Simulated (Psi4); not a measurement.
**OF2 (SMILES FOF) at revPBE/cc-pVTZ**

What is the vertical ionisation energy of OF2 at revPBE/cc-pVTZ? 

Program for the calculation: Psi4 1.11.

2 further runs of the same task are left out: 2 set aside as unsound or not needed.

**The experiment to reproduce.**

NIST CCCBDB quotes, for the gas: dipole moment 0.3 D.

The runs below are set against these values where they give the same quantity.

**1. Starting point**

The species is OF2 (3 atoms), meant as a singlet with charge 0. As SMILES, `FOF`. Geometry: relaxed at PBE0-D4/def2-TZVP.

Bond lengths: F1–O2 1.381 Å, O2–F3 1.381 Å. Angles: F1–O2–F3 103.9°.

**2. Energy and gradient at revPBE/cc-pVTZ**

Input file input.inp:

```
memory 2.2 GB

molecule geom {
  0 1
  F      0.953290    -0.339960     0.488270
  O      0.000520     0.563910     0.062040
  F     -0.953810    -0.223960    -0.550310
  units angstrom
  symmetry c1
  no_reorient
  no_com
}

set basis cc-pVTZ
set reference rks
set puream true
set e_convergence 1e-09
set d_convergence 1e-08
set scf_type pk
set dft_radial_points 99
set dft_spherical_points 590

gradient('revpbe')
```

On the command line:

```console
$ psi4 input.inp input.out -n 1
```

input.out:

```text
[...]
  Running in c1 symmetry.
[...]
  Nuclear repulsion =   74.899326329014301
[...]
  Multiplicity = 1
[...]
  Nalpha       = 13
  Nbeta        = 13
[...]
    Number of basis functions: 90
[...]
   @RKS iter   1:  -274.67037962356500   -2.43585e-01   3.54557e-03 DIIS/ADIIS
[...]
   @RKS iter  10:  -274.69542519353394   -3.23439e-11   6.75874e-09 DIIS
[...]
    Orbital Energies [Eh]
    ---------------------
    Doubly Occupied:
       1A    -24.343530     2A    -24.343527     3A    -18.968222
       4A     -1.250119     5A     -1.134401     6A     -0.852698
       7A     -0.572496     8A     -0.515785     9A     -0.477885
      10A     -0.387319    11A     -0.385637    12A     -0.375114
      13A     -0.261782
[...]
  @RKS Final Energy:  -274.69542519353394
   => Energetics <=
    Nuclear Repulsion Energy =             74.8993263290143005
    One-Electron Energy =                -530.4330147818888008
    Two-Electron Energy =                 210.0678972853271773
    DFT Exchange-Correlation Energy =     -29.2296340259866056
    Empirical Dispersion Energy =           0.0000000000000000
    VV10 Nonlocal Energy =                  0.0000000000000000
    Total Energy =                       -274.6954251935339357
[...]
 Multipole Moments:
 ------------------------------------------------------------------------------------
     Multipole            Electronic (a.u.)      Nuclear  (a.u.)        Total (a.u.)
 ------------------------------------------------------------------------------------
 L = 1.  Multiply by 2.5417464519 to convert [e a0] to [Debye]
 Dipole X            :          0.0010715           -0.0009827            0.0000888
 Dipole Y            :          1.1471273           -1.0658055            0.0813218
 Dipole Z            :          0.1261930           -0.1172386            0.0089544
 Magnitude           :                                                    0.0818134
[...]
  -Total Gradient:
     Atom            X                  Y                   Z
    ------   -----------------  -----------------  -----------------
       1       -0.025889352898     0.019801776337    -0.012102961454
       2       -0.000029321291    -0.036480825023    -0.004011126825
       3        0.025918639796     0.016646711461     0.016110528117
[...]
```

Wall time 51 s (1 thread of Intel Xeon at 2.50GHz (Skylake/Cascade Lake), shared host); peak memory 0.72 GiB.

**3. The doublet cation at the same level**

Input file calc.in:

```
memory 2.2 GB

molecule m {
  1 2
  F      0.953290    -0.339960     0.488270
  O      0.000520     0.563910     0.062040
  F     -0.953810    -0.223960    -0.550310
  symmetry c1
  no_reorient
  no_com
}

set basis cc-pVTZ
set reference uks
set puream true
set e_convergence 1e-09
set d_convergence 1e-08
set scf_type pk
set dft_radial_points 99
set dft_spherical_points 590
set maxiter 100

e_tot, wfn = gradient('revpbe', return_wfn=True)
```

On the command line:

```console
$ psi4 -n 1 calc.in calc.out
```

calc.out:

```text
[...]
  Running in c1 symmetry.
[...]
  Nuclear repulsion =   74.899326329014301
[...]
  Multiplicity = 2
[...]
  Nalpha       = 13
  Nbeta        = 12
[...]
    Number of basis functions: 90
[...]
   @UKS iter   1:  -274.16748851147332    2.59306e-01   5.19622e-03 ADIIS/DIIS
[...]
   @UKS iter  12:  -274.24317623569448   -4.78053e-11   7.21331e-09 DIIS
[...]
   @S^2 Observed:                7.516615248E-01
[...]
    Orbital Energies [Eh]
    ---------------------
    Alpha Occupied:
       1A    -24.768174     2A    -24.768170     3A    -19.457546
       4A     -1.663484     5A     -1.531930     6A     -1.271080
       7A     -0.971612     8A     -0.915421     9A     -0.906003
      10A     -0.787876    11A     -0.769720    12A     -0.753818
      13A     -0.704614
    Alpha Virtual:
      14A     -0.531263    15A     -0.500988    16A      0.168429
      17A      0.170116    18A      0.175304    19A      0.302207
      20A      0.346021    21A      0.373441    22A      0.396541
      23A      0.408976    24A      0.441109    25A      0.530581
[...]
  @UKS Final Energy:  -274.24317623569448
   => Energetics <=
    Nuclear Repulsion Energy =             74.8993263290143005
    One-Electron Energy =                -519.9828765459942588
    Two-Electron Energy =                 199.5703954743665349
    DFT Exchange-Correlation Energy =     -28.7300214930810185
    Empirical Dispersion Energy =           0.0000000000000000
    VV10 Nonlocal Energy =                  0.0000000000000000
    Total Energy =                       -274.2431762356944773
[...]
 Multipole Moments:
 ------------------------------------------------------------------------------------
     Multipole            Electronic (a.u.)      Nuclear  (a.u.)        Total (a.u.)
 ------------------------------------------------------------------------------------
 L = 1.  Multiply by 2.5417464519 to convert [e a0] to [Debye]
 Dipole X            :          0.0011665           -0.0009827            0.0001839
 Dipole Y            :          1.2529026           -1.0658055            0.1870970
 Dipole Z            :          0.1378294           -0.1172386            0.0205908
 Magnitude           :                                                    0.1882268
[...]
  -Total Gradient:
     Atom            X                  Y                   Z
    ------   -----------------  -----------------  -----------------
       1        0.009318284813    -0.022130559832     0.002713189469
       2        0.000042195757     0.043095089176     0.004742542548
       3       -0.009360514717    -0.020996590416    -0.007459261803
[...]
```

It took 49 s on 1 thread of Intel Xeon at 2.50GHz (Skylake/Cascade Lake), shared host; peak memory 0.73 GiB.

**4. Results**

At revPBE/cc-pVTZ:

```
                                          quantity          value
                         singlet OF2: total energy  -274.69543 Eh
                        singlet OF2: dipole moment         0.21 D
                          singlet OF2: HOMO energy       -7.12 eV
                          singlet OF2: LUMO energy       -3.22 eV
                        singlet OF2: HOMO–LUMO gap        3.90 eV
             singlet OF2: largest force on an atom     1.887 eV/Å
                      doublet cation: total energy  -274.24318 Eh
doublet cation: HOMO energy (highest over α and β)      -19.17 eV
 doublet cation: LUMO energy (lowest over α and β)      -17.49 eV
                              doublet cation: ⟨S²⟩          0.752
          doublet cation: largest force on an atom     2.229 eV/Å
vertical ionisation energy (to the doublet cation)      12.306 eV
```

What this shows: Removing an electron at fixed nuclei costs 12.31 eV (1187 kJ/mol). The largest force (singlet OF2) is 1.89 eV/Å: the shape isn't a stationary point for this species at this level. −ε(HOMO) before ionisation, 7.12 eV, is 5.18 eV below this ionisation energy. At revPBE/cc-pVTZ: The measured dipole moment is 0.30 D (NIST CCCBDB); the computed value is 0.09 D (31 %) too low.
